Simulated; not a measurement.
For 1T (CdI2-type) ZrS₂, PBEsol (PAW) gives:

```
Item                                                        Result
---------------------------------------------------------  -------
lattice constant a                                         3.627 Å
c axis length                                              5.886 Å
band gap at the measured cell (atoms relaxed with PBEsol)  0.78 eV
```

Question: What does HSE06 (PAW) give for the same quantities?

Answer: 
- lattice constant a: 3.677 Å (rises by 1.4 %)
- lattice parameter c: 6.563 Å (increases by 12 %)
- band gap at the measured cell (atoms relaxed with PBEsol): 1.64 eV (increases by 0.86 eV)

For comparison: lattice constant a 3.662 Å (measured, temperature not stated, not corrected to a static lattice; as tabulated in Björkman (2014), arXiv:1406.2436); lattice parameter c 5.805 Å (measured, temperature not stated, zero-point anharmonic expansion removed (computed with revB86b-DF2); no thermal correction; as tabulated in Björkman (2014), arXiv:1406.2436); band gap 1.7 eV (measured, temperature not stated, not corrected to a static lattice, fundamental, indirect, our sources range from 1.68 to 1.78; as tabulated in Rybak et al. (2022), arXiv:2210.12074).

Changes are worked out from the printed values.

Unless a cell is named, each level is at its own relaxed cell (PBEsol 22.36, HSE06 25.62 Å³/atom).

Spin–orbit coupling is included only where a level's name says +SOC; with heavier elements it mostly lowers gaps and can invert bands. Density-functional gaps are differences of (generalised) Kohn–Sham levels.

Caveats: the cell comes from a level without a dispersion term, which matters for the spacing of layers, chains or molecules (PBEsol, HSE06). The program's density-functional and Hartree–Fock values are scalar-relativistic unless marked +SOC, with PAW data made under PBE.
